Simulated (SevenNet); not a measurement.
System: rock-salt RbI. Method: the machine-learned potential SevenNet-l3i5 (trained on PBE and PBE+U data).

The volume scan:

| V (Å³/atom) | E − E_lowest (meV/atom) | P (GPa) |
|---|---|---|
| 49.463 | 6.23 | 0.665 |
| 50.252 | 3.42 | 0.479 |
| 51.042 | 1.49 | 0.308 |
| 51.831 | 0.37 | 0.149 |
| 52.620 | 0.00 | 0.002 |
| 53.410 | 0.33 | -0.133 |
| 54.199 | 1.29 | -0.258 |
| 54.988 | 2.85 | -0.373 |
| 55.778 | 4.95 | -0.479 |

Q: What bulk modulus B0 and pressure derivative B′ does a third-order Birch–Murnaghan fit give?

A: V0 = 52.633 Å³/atom, B0 = 9.37 GPa, B′ = 4.3 (fit to the energies at full precision).

Measured, for comparison: bulk modulus 13.1 GPa (4 K, zero-point motion not removed; as tabulated in Doll and Stoll (1998), arXiv:cond-mat/9801031); equilibrium volume per atom 47.89 Å³/atom (low temperature, zero-point motion not removed; as tabulated in Doll and Stoll (1998), arXiv:cond-mat/9801031). Computed (rounded) less measured: bulk modulus -28 %, equilibrium volume per atom +9.9 %.

A machine-learned potential is trained on density-functional data: it inherits that level's misses and adds fitting errors of its own.

Note: this model's volume lies 6 % above that of the starting cell (a measured, published or database cell).
